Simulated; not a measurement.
We consider rock-salt RbI, described by PBEsol+SOC (PAW).

Run with plane-wave cutoff 520 eV, 8×8×8 k mesh, Fermi–Dirac smearing 0.01 eV, PAW data made under PBE.

Pressure at four volumes; x = ln(V/48.533 Å³). One pressure is withheld.

```
V (Å³/atom)        x  P (GPa)
-----------  -------  -------
45.621       -0.0619    0.797
48.533        0.0000   -0.001
50.474        0.0392   -0.392
51.445        0.0583        ?
```

Task: Pass a parabola P(x) through the three rows shown, estimate the bulk modulus and its pressure derivative near zero pressure, and predict the withheld pressure.

Result: Slopes between the rows: (-0.001 − (0.797))/(0.0000 − (-0.0619)) = -12.89 and (-0.392 − (-0.001))/(0.0392 − (0.0000)) = -9.97 GPa. Their difference over the span 0.1011 is c = 2.92/0.1011 = 28.9 GPa, so P(x) = 0.797 + (-12.89)(x − (-0.0619)) + 28.9 (x − (-0.0619))(x − (0.0000)). At the middle row B = −dP/dx = −[-12.89 + 28.9 × 0.0619] = 11.1 GPa, and B′ = dB/dP = 2c/B = 5.2. At x = 0.0583 the parabola gives -0.550 GPa; the run gives -0.553 GPa. The Birch–Murnaghan fit to the energies at all volumes has B0 = 11.0 GPa and B′ = 5.1.

Measured, for comparison: bulk modulus 13.1 GPa (4 K, zero-point motion not removed; as tabulated in Doll and Stoll (1998), arXiv:cond-mat/9801031). Computed (rounded) less measured: bulk modulus -16 %.
